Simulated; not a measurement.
Results of revPBE (PAW) for 1T (CdI2-type) ZrSe2.

Numerical settings: plane-wave cutoff 520 eV, 12×12×6 k mesh (along the axes of the cell as run), Fermi–Dirac smearing 0.01 eV, scalar-relativistic PAW data made under PBE.

The cell is scaled about its equilibrium volume:

Shape and atoms are relaxed at each volume.

```json
[
 {"V (Å³/atom)": "36.401", "P (GPa)": "0.03", "smallest gap on the k mesh (eV)": "0.576", "c (Å)": "8.610", "a (Å)": "3.827"},
 {"V (Å³/atom)": "37.160", "P (GPa)": "0.01", "smallest gap on the k mesh (eV)": "0.580", "c (Å)": "8.786", "a (Å)": "3.828"},
 {"V (Å³/atom)": "37.918", "P (GPa)": "0.00", "smallest gap on the k mesh (eV)": "0.583", "c (Å)": "8.963", "a (Å)": "3.828"},
 {"V (Å³/atom)": "38.676", "P (GPa)": "0.00", "smallest gap on the k mesh (eV)": "0.585", "c (Å)": "9.140", "a (Å)": "3.829"},
 {"V (Å³/atom)": "39.435", "P (GPa)": "-0.01", "smallest gap on the k mesh (eV)": "0.587", "c (Å)": "9.319", "a (Å)": "3.829"}
]
```

Measured, for comparison: band gap 1.18 eV (temperature not stated, no zero-point or thermal correction, fundamental, indirect, our sources range from 0.90 to 1.20; as tabulated in Rybak et al. (2022), arXiv:2210.12074).

Note: revPBE has no dispersion term and hardly binds the layers. The relaxation began at 25.2 Å³/atom and ended at 37.9, far above the real crystal's volume, in a very shallow minimum. The table thus describes nearly separate layers, and its pressures and gaps aren't those of real bulk ZrSe2 under compression.

Spin–orbit coupling is not included.
